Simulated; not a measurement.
According to the unnamed program at the LDA level (PAW), Al in the fcc (Cu type) structure (Fm-3m) relaxes to a = 3.983 Å. Al has 12 nearest neighbours from 2.82 Å (cuboctahedral).

Electronic character: metallic (no gap).

The bulk modulus is 83.0 GPa. The relaxed-ion elastic constants in GPa are C11 = 122, C12 = 65.1, C44 = 36.1. The elastic constants imply a Debye temperature near 452 K.

Measured, for comparison: a (Å) 4.018 [static lattice; 0 K; as given in Daniel Mejia-Rodriguez, S. B. Trickey, Physical review. B. (2018), arXiv:1807.09216] against 3.983; B₀ (GPa) 80.8 [static lattice; 0 K; as given in H. Levämäki, M. P. J. Punkkinen, K. Kokko et al., Physical Review B (2014), arXiv:1402.3671] against 83.0; C11 (GPa) 114 [0 K or low temperature; 0 K; as given in Changle Li, Song Lu, Levente Vitos, Scripta Materialia (2021), arXiv:2102.01972] against 122. The calculation is for a static lattice.

The LDA relaxation kept the symmetry of its start. As this level gives no gap, shear constants depend on the k-mesh and smearing (Fermi–Dirac, 0.1 eV here).

Potentials: the earlier of the program's two PAW sets. The files were generated under PBE; for other functionals the program regenerates the frozen cores, and for LDA and PBEsol the local potential too.
